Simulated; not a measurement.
**CH₂B (quartet): one geometry, many settings at scale of all distances = 2.363**

What do other methods and options give for CH₂B (quartet) at this geometry, and how long do they take?

Program: an electronic-structure code, Gaussian basis. Level of theory: the settings change from run to run. These are calculated values, not measurements.

15 further runs of the same task are left out: 13 that didn't finish, 2 set aside as unsound or not needed. Runs told in other sessions of the task aren't counted.

### 1 The geometry

The geometry derives from a PBE0/def2-TZVP stationary point (not a proven minimum). All distances are scaled together.

4 atoms, charge 0, spin multiplicity 4.

Atoms are counted from 1 here; the program's logs count them from 0.

No contacts short enough for the rule that draws bonds.

### 2 CASSCF(3,7)/def2-SVP

in.yaml reads:

```yaml
crystal:
  periodic: [false, false, false]
  atoms:
    - {symbol: B, position_ang: [0.000000, 0.000000, 2.123942]}
    - {symbol: C, position_ang: [0.000000, 0.000000, -1.433333]}
    - {symbol: H, position_ang: [0.000000, -2.156720, -2.850667]}
    - {symbol: H, position_ang: [0.000000, 2.156720, -2.850667]}
basis:
  gaussian: {orbitals: def2-SVP}
magnetization: {spin_polarized: false, initial_magnetization: 3}
correlation: {active_space: {window: {electrons: 3, orbitals: 7}}}
```

Run with:

```console
$ dft run in.yaml --threads 1 --pin off --events-out ev --progress --plain --max-ram 2393MiB
```

Standard output:

```text
Functional definition: HF
  name "HF"
  cite "Fock, Z. Phys. 61, 126 (1930) doi:10.1007/BF01340294"
  parent pbe
  exchange = exact_x
  correlation = 0
395 factors; integrals over basis functions are off by at most 3.9e-4 eV
mean field evaluation 1: about -1711.4273 eV, gradient 9.3e0 eV
mean field evaluation 2: about -1711.4307 eV, gradient 9.3e0 eV
mean field evaluation 4: about -1711.6411 eV, gradient 9.1e0 eV
mean field evaluation 8: about -1712.5696 eV, gradient 1.1e1 eV
mean field evaluation 16: about -1714.5828 eV, gradient 2.7e0 eV
mean field evaluation 32: about -1711.4273 eV, gradient 9.3e0 eV
mean field evaluation 64: about -1715.6172 eV, gradient 8.5e-4 eV
mean field evaluation 96: about -1715.6484 eV, gradient 7.6e-2 eV
mean field evaluation 128: about -1715.6505 eV, gradient 1.1e-1 eV
mean field evaluation 160: about -1715.6533 eV, gradient 8.8e-1 eV
mean field evaluation 192: about -1715.6453 eV, gradient 1.6e-2 eV
mean field evaluation 224: about -1715.6698 eV, gradient 1.6e-1 eV
mean field evaluation 256: about -1715.4414 eV, gradient 1.6e-1 eV
mean field evaluation 288: about -1715.6481 eV, gradient 9.8e-3 eV
mean field evaluation 320: about -1715.6960 eV, gradient 4.1e-2 eV
mean field evaluation 352: about -1715.6970 eV, gradient 6.8e-2 eV
mean field evaluation 384: about -1715.6168 eV, gradient 2.8e-1 eV
mean field evaluation 416: about -1715.2345 eV, gradient 4.4e0 eV
mean field evaluation 448: about -1715.6495 eV, gradient 3.5e-3 eV
mean field evaluation 480: about -1713.8757 eV, gradient 1.3e-2 eV
mean field -1715.69733722 eV, -63.0507142013 hartree, gradient 3.3e-6 eV, S^2 3.750000; 34 other end points of the search recorded, 0 dependent functions left out
reference -1715.69733722 eV, -63.0507142013 hartree; 8, 5 occupied and 30, 33 virtual orbitals, 395 factors
state -1715.69871162 eV, -63.0507647096 hartree
Total energy: -1715.69871162 eV, -63.0507647096 hartree
```

Run time: 19 s. Hardware: 1 thread of Arm Neoverse V1, shared host.

From the report: 35 determinants; active occupations 1.00, 1.00, 1.00, 0.00, 0.00, 0.00, 0.00.

### 3 CCSD on UHF/6-31G

Edit in.yaml of step 2 so:

```diff
@@ -8,4 +8,4 @@
 basis:
-  gaussian: {orbitals: def2-SVP}
-magnetization: {spin_polarized: false, initial_magnetization: 3}
-correlation: {active_space: {window: {electrons: 3, orbitals: 7}}}
+  gaussian: {orbitals: 6-31G}
+magnetization: {spin_polarized: true, initial_magnetization: 3}
+correlation: {method: ccsd, electrons: all}
```

Launched as before.

Standard output, cut to the lines that bear on the results:

```text
Functional definition: HF
  name "HF"
  cite "Fock, Z. Phys. 61, 126 (1930) doi:10.1007/BF01340294"
  parent pbe
[...]
317 factors; integrals over basis functions are off by at most 2.1e-4 eV
[...]
mean field -1719.64362106 eV, -63.1957374576 hartree, gradient 4.6e-8 eV, S^2 4.709456; 57 other end points of the search recorded, 0 dependent functions left out
determinant -1719.64362106 eV, -63.1957374576 hartree, with singles and doubles -1721.91914697 eV, -63.2793614925 hartree
determinant -1719.62059816 eV, -63.1948913817 hartree, with singles and doubles -1721.88586808 eV, -63.2781385156 hartree
determinant -1719.58688138 eV, -63.1936523130 hartree, with singles and doubles -1721.86173165 eV, -63.2772515184 hartree
determinant -1719.51924797 eV, -63.1911668308 hartree, with singles and doubles -1721.74767988 eV, -63.2730601930 hartree
[...]
determinant -1718.74565718 eV, -63.1627378937 hartree, with singles and doubles -1721.74122291 eV, -63.2728229038 hartree
determinant -1718.73574318 eV, -63.1623735611 hartree, with singles and doubles -1721.72794350 eV, -63.2723348946 hartree
determinant -1718.64617894 eV, -63.1590821358 hartree, with singles and doubles -1721.60184354 eV, -63.2677008065 hartree
determinant -1718.63669512 eV, -63.1587336120 hartree, with singles and doubles -1721.59001558 eV, -63.2672661369 hartree
determinant -1718.62646454 eV, -63.1583576449 hartree, with singles and doubles -1721.64856847 eV, -63.2694179159 hartree
determinant -1718.51901698 eV, -63.1544090201 hartree, with singles and doubles -1721.53362165 eV, -63.2651936983 hartree
reference -1719.64362106 eV, -63.1957374576 hartree; 8, 5 occupied and 14, 17 virtual orbitals, 317 factors
second order -1.36581855 eV of doubles, -0.00000000 eV of singles
cycle   1  -2.32589061 eV  change   -5.3e-8 eV  update   9.6e-6
Total energy: -1721.96951167 eV, -63.2812123612 hartree
```

Run time: 35 s. Hardware: 1 thread of Arm Neoverse V1, shared host.

From the report: ⟨S²⟩ of the determinant 4.709 (pure quartet: 3.75); correlation -2.3259 eV; T1 0.042; largest double amplitude 0.20. The determinant of CCSD (⟨S²⟩ 4.71) is far from a pure spin state, so its energy mixes those of several spin states; that is harmless only where they are near-degenerate.

### 4 NEVPT2(7,5)/6-31G

Edit in.yaml of step 3 so:

```diff
@@ -9,3 +9,3 @@
   gaussian: {orbitals: 6-31G}
-magnetization: {spin_polarized: true, initial_magnetization: 3}
-correlation: {method: ccsd, electrons: all}
+magnetization: {spin_polarized: false, initial_magnetization: 3}
+correlation: {method: sc_nevpt2, electrons: valence, active_space: {window: {electrons: 7, orbitals: 5}}}
```

Launched as before.

Standard output, cut to the lines that bear on the results:

```text
Functional definition: HF
  name "HF"
  cite "Fock, Z. Phys. 61, 126 (1930) doi:10.1007/BF01340294"
  parent pbe
[...]
317 factors; integrals over basis functions are off by at most 2.1e-4 eV
[...]
mean field -1717.18635861 eV, -63.1054347283 hartree, gradient 3.7e-6 eV, S^2 3.750000; 32 other end points of the search recorded, 0 dependent functions left out
reference -1717.18635861 eV, -63.1054347283 hartree; 8, 5 occupied and 14, 17 virtual orbitals, 317 factors
state -1717.18642992 eV, -63.1054373490 hartree
state -1717.18642992 eV, -63.1054373490 hartree; corrected -1718.57448523 eV, -63.1564474405 hartree
state -1716.52453358 eV, -63.0811131068 hartree
state -1716.52453358 eV, -63.0811131068 hartree; corrected -1718.91641546 eV, -63.1690131447 hartree
state -1716.52453358 eV, -63.0811131068 hartree; corrected -1718.91641546 eV, -63.1690131447 hartree
state -1715.22940685 eV, -63.0335180777 hartree
state -1715.22940685 eV, -63.0335180777 hartree; corrected -1717.86559632 eV, -63.1303962535 hartree
state -1716.52453358 eV, -63.0811131068 hartree; corrected -1718.91641546 eV, -63.1690131447 hartree
the orbitals are reached from a further start. From the first start the search ends at -1717.18642992 eV, -63.1054373490 hartree
WARN: 2 active orbitals are nearly empty or full. The corrections depend on them more than the energy does, and are more stable in an active space without them
WARN: the results are in doubt because another end's mean lies 0.662 eV lower, and its corrected mean 0.342 eV higher
Total energy: -1718.91641546 eV, -63.1690131447 hartree
In doubt: another end's mean lies 0.662 eV lower, and its corrected mean 0.342 eV higher
```

Wall time 4.1 s (1 thread of Arm Neoverse V1, shared host).

From the report: 6 determinants; active occupations 2.00, 2.00, 1.00, 1.00, 1.00. The program marks this result as in doubt; its last lines say why.

### 5 BCCD on ROHF/6-31G

Edit in.yaml of step 4 so:

```diff
@@ -10,2 +10,3 @@
 magnetization: {spin_polarized: false, initial_magnetization: 3}
-correlation: {method: sc_nevpt2, electrons: valence, active_space: {window: {electrons: 7, orbitals: 5}}}
+correlation: {method: bccd, electrons: all}
+scf: {lower_state_search: off}
```

The command is unchanged.

Standard output, cut to the lines that bear on the results:

```text
Functional definition: HF
  name "HF"
  cite "Fock, Z. Phys. 61, 126 (1930) doi:10.1007/BF01340294"
  parent pbe
[...]
317 factors; integrals over basis functions are off by at most 2.1e-4 eV
[...]
mean field -1716.52444412 eV, -63.0811098192 hartree, gradient 2.2e-6 eV, S^2 3.750000; 0 other end points of the search recorded, 0 dependent functions left out
reference -1716.52444412 eV, -63.0811098192 hartree; 8, 5 occupied and 14, 17 virtual orbitals, 317 factors
second order -3.00659839 eV of doubles, -0.01779665 eV of singles
cycle   1  -3.84652066 eV  change    -1.1e0 eV  update   1.7e-1
[...]
cycle  56  -5.44739744 eV  change    7.1e-7 eV  update   1.2e-5
WARN: these amplitudes may be one of several solutions (largest doubles amplitude 0.20, level shift 1.59 eV)
Total energy: -1721.97184156 eV, -63.2812979828 hartree
Checks for a lower state left out: stability, starts, cluster_reference, orbital_swaps, neighbouring_geometries, increment
```

Run time: 1.1 s. Hardware: 1 thread of Arm Neoverse V1, shared host.

From the report: correlation -5.4474 eV; largest double amplitude 0.20. The report flags that the cluster equations may have other roots.

### 6 CCSD/def2-SVP

Edit in.yaml of step 5 so:

```diff
@@ -8,5 +8,5 @@
 basis:
-  gaussian: {orbitals: 6-31G}
+  gaussian: {orbitals: def2-SVP}
 magnetization: {spin_polarized: false, initial_magnetization: 3}
-correlation: {method: bccd, electrons: all}
-scf: {lower_state_search: off}
+hamiltonian: {xc: {name: PBE}}
+correlation: {method: ccsd, electrons: outside_noble_gas}
```

Same command.

Standard output, cut to the lines that bear on the results:

```text
Functional definition: PBE
  name "PBE"
  cite "Perdew, Burke & Ernzerhof, Phys. Rev. Lett. 77, 3865 (1996) doi:10.1103/PhysRevLett.77.3865"
  parent pbe
[...]
395 factors; integrals over basis functions are off by at most 3.9e-4 eV
[...]
mean field -1723.52070895 eV, -63.3382178096 hartree, gradient 5.5e-6 eV, S^2 3.750000; 13 other end points of the search recorded, 0 dependent functions left out
[...]
unrestricted determinant -1718.15305827 eV, -63.1409602854 hartree, S^2 4.7658
2 core orbitals not correlated: weight in the atoms' cores, before any rotation towards them, 1.000 or more for the frozen orbitals, at most 0.000 for the correlated occupied ones
reference -1713.19814447 eV, -62.9588705620 hartree; 6, 3 occupied and 30, 33 virtual orbitals, 395 factors
second order -5.51579758 eV of doubles, -1.10272421 eV of singles
cycle   1  -6.24634108 eV  change   -3.2e-1 eV  update   2.1e-1
[...]
cycle  60  -8.43128141 eV  change   -8.1e-6 eV  update   6.8e-6
WARN: the results are in doubt because among natural orbitals full CI differs from the method by -0.114 eV
Total energy: -1721.62942588 eV, -63.2687144387 hartree
In doubt: among natural orbitals full CI differs from the method by -0.114 eV
```

Wall time 11 s (1 thread of Arm Neoverse V1, shared host).

From the report: correlation -8.4313 eV; T1 0.214; largest double amplitude 0.14. The orbitals are Kohn-Sham ones, so correlation energy and T1 don't compare with those on Hartree-Fock orbitals. Mind the lines of doubt at the end of the log.

### 7 CCSDT on UHF/6-31G

in.yaml reads:

```yaml
crystal:
  periodic: [false, false, false]
  atoms:
    - {symbol: B, position_ang: [0.000000, 0.000000, 2.123942]}
    - {symbol: C, position_ang: [0.000000, 0.000000, -1.433333]}
    - {symbol: H, position_ang: [0.000000, -2.156720, -2.850667]}
    - {symbol: H, position_ang: [0.000000, 2.156720, -2.850667]}
basis:
  gaussian: {orbitals: 6-31G, point_charges: [{charge: -1.00, position_ang: [3.944, 0.619, 0.861]}]}
magnetization: {spin_polarized: true, initial_magnetization: 3}
correlation: {method: ccsdt, electrons: outside_noble_gas}
```

Same command.

Standard output, cut to the lines that bear on the results:

```text
Functional definition: HF
  name "HF"
  cite "Fock, Z. Phys. 61, 126 (1930) doi:10.1007/BF01340294"
  parent pbe
[...]
488 factors; integrals over basis functions are off by at most 1.3e-7 eV
[...]
mean field -1719.75917545 eV, -63.1999840031 hartree, gradient 2.9e-8 eV, S^2 4.712617; 29 other end points of the search recorded, 0 dependent functions left out
determinant -1719.75917545 eV, -63.1999840031 hartree, with singles and doubles -1721.97230217 eV, -63.2813149099 hartree
determinant -1719.75365583 eV, -63.1997811610 hartree, with singles and doubles -1721.97315266 eV, -63.2813461649 hartree
determinant -1719.71013633 eV, -63.1981818487 hartree, with singles and doubles -1721.91887045 eV, -63.2793513306 hartree
determinant -1719.62060967 eV, -63.1948918048 hartree, with singles and doubles -1721.81487251 eV, -63.2755294767 hartree
[...]
determinant -1719.47763631 eV, -63.1896376305 hartree, with no singles and doubles
determinant -1719.43800384 eV, -63.1881811640 hartree, with no singles and doubles
determinant -1719.43151305 eV, -63.1879426322 hartree, with singles and doubles -1721.60203446 eV, -63.2677078225 hartree
determinant -1719.33000140 eV, -63.1842121478 hartree, with no singles and doubles
determinant -1719.01906306 eV, -63.1727853746 hartree, with singles and doubles -1721.93841715 eV, -63.2800696587 hartree
2 core orbitals not correlated: weight in the atoms' cores, before any rotation towards them, 1.000 or more for the frozen orbitals, at most 0.000 for the correlated occupied ones
reference -1719.75365583 eV, -63.1997811610 hartree; 6, 3 occupied and 14, 17 virtual orbitals, 488 factors
second order -1.29983817 eV of doubles, -0.00000000 eV of singles
cycle   1  -1.79106225 eV  change   -4.9e-1 eV  update   7.6e-2
[...]
cycle   2  -2.38471804 eV  change    1.9e-8 eV  update   9.2e-7
Total energy: -1722.13837387 eV, -63.2874179325 hartree
```

Wall time 36 s (1 thread of Arm Neoverse V1, shared host).

From the report: ⟨S²⟩ of the determinant 4.710 (pure quartet: 3.75); correlation -2.3847 eV; T1 0.070; largest double amplitude 0.31. The determinant of CCSDT (⟨S²⟩ 4.71) is far from a pure spin state, so its energy mixes those of several spin states; high orders of coupled cluster remove much of that, low ones don't.

[end of part 1 of 2]
